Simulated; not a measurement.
C3H10FN, closed shell: a pair in one relaxed arrangement.

The input file, in.yaml:

```yaml
crystal:
  periodic: [false, false, false]
  atoms:
    - {symbol: C, position_ang: [-0.101074, -0.027863, -2.392905]}
    - {symbol: F, position_ang: [1.094985, 0.564943, -2.025071]}
    - {symbol: H, position_ang: [-0.678949, 0.688882, -2.981088]}
    - {symbol: H, position_ang: [-0.642986, -0.308328, -1.486440]}
    - {symbol: H, position_ang: [0.118905, -0.909972, -2.998800]}
    - {symbol: C, position_ang: [-0.422712, 1.123483, 1.148493]}
    - {symbol: N, position_ang: [-0.587242, -0.303300, 0.969849]}
    - {symbol: C, position_ang: [0.654577, -1.029118, 1.130328]}
    - {symbol: H, position_ang: [-1.390723, 1.622675, 1.069387]}
    - {symbol: H, position_ang: [0.221875, 1.514097, 0.356686]}
    - {symbol: H, position_ang: [0.031815, 1.400302, 2.114485]}
    - {symbol: H, position_ang: [-1.275116, -0.653022, 1.623870]}
    - {symbol: H, position_ang: [1.348478, -0.735986, 0.338120]}
    - {symbol: H, position_ang: [0.473513, -2.101979, 1.037145]}
    - {symbol: H, position_ang: [1.154754, -0.844815, 2.095841]}
basis:
  gaussian: {orbitals: "def2-TZVPPD.json"}
hamiltonian: {xc: {name: B97M-V}}
```

The basis file named in the input lies beside it (Basis Set Exchange, JSON).

Command:

```bash
dft run in.yaml --threads 2 --pin off --events-out ev --progress --plain --max-ram 20480MiB --backend cuda --devices 0, --max-vram 18GiB
```

Output of the program:

```
Functional definition: B97M-V
  name "B97M-V"
  cite "Mardirossian & Head-Gordon, J. Chem. Phys. 142, 074111 (2015) doi:10.1063/1.4907719"
  cite "Becke, J. Chem. Phys. 107, 8554 (1997) doi:10.1063/1.475007"
  cite "Vydrov & Van Voorhis, J. Chem. Phys. 133, 244103 (2010) doi:10.1063/1.3521275"
  # Of w^i u^j: cxij and so on, Table III.
  parameter cx00 = 1.000
  parameter cx01 = 1.308
  parameter cx02 = 1.901
  parameter cx10 = 0.416
  parameter cx11 = 3.070
  parameter css00 = 1.000
  parameter css02 = -1.855
  parameter css10 = -5.668
  parameter css32 = -20.497
  parameter css42 = -20.364
  parameter cos00 = 1.000
  parameter cos01 = 1.573
  parameter cos03 = -6.298
  parameter cos10 = 2.535
  parameter cos32 = -6.427
  parameter b = 6.0
  parameter c = 0.01
  gx(w, u) = cx00 + cx01*u + cx02*u^2 + (cx10 + cx11*u)*w
  gss(w, u) = css00 + css02*u^2 + css10*w + (css32*w^3 + css42*w^4)*u^2
  gos(w, u) = cos00 + cos01*u + cos03*u^3 + cos10*w + cos32*w^3*u^2
  exchange = spin_sum(e_x_unif_s*gx(b97_w, b97_u_x))
  correlation = spin_sum(e_c_pw_mod_same_spin*gss(b97_w, b97_u_same))
      + integral(e_c_pw_mod_opposite_spin*gos(b97_w_opposite, b97_u_opposite)) + vv10(b, c)
1488 factors; their error is unknown
mean field evaluation 1: about -7470.9629 eV, gradient 7.1e1 eV
mean field evaluation 2: about -7452.5877 eV, gradient 1.1e2 eV
mean field evaluation 4: about -7482.4130 eV, gradient 6.6e0 eV
mean field evaluation 8: about -7482.5072 eV, gradient 3.6e-1 eV
mean field evaluation 16: about -7482.4491 eV, gradient 3.1e-3 eV
mean field -7482.44909901 eV, -274.9749326026 hartree, gradient 3.0e-5 eV, S^2 0.000000; 0 other end points of the search recorded, 0 dependent functions left out
reference -7482.44917687 eV, -274.9749354637 hartree; 22, 22 occupied and 336, 336 virtual orbitals, 1488 factors
Total energy: -7482.44917687 eV, -274.9749354637 hartree
```

The lines “mean field evaluation” count trial sets of orbitals through the whole run, from several starts and some on an approximate energy, so they need not fall steadily or lie above the final value.

Time: 4.2 s of wall clock on 2 CPU threads and a share of one NVIDIA H100; the host was shared. Peak host memory: 0.94 GiB.
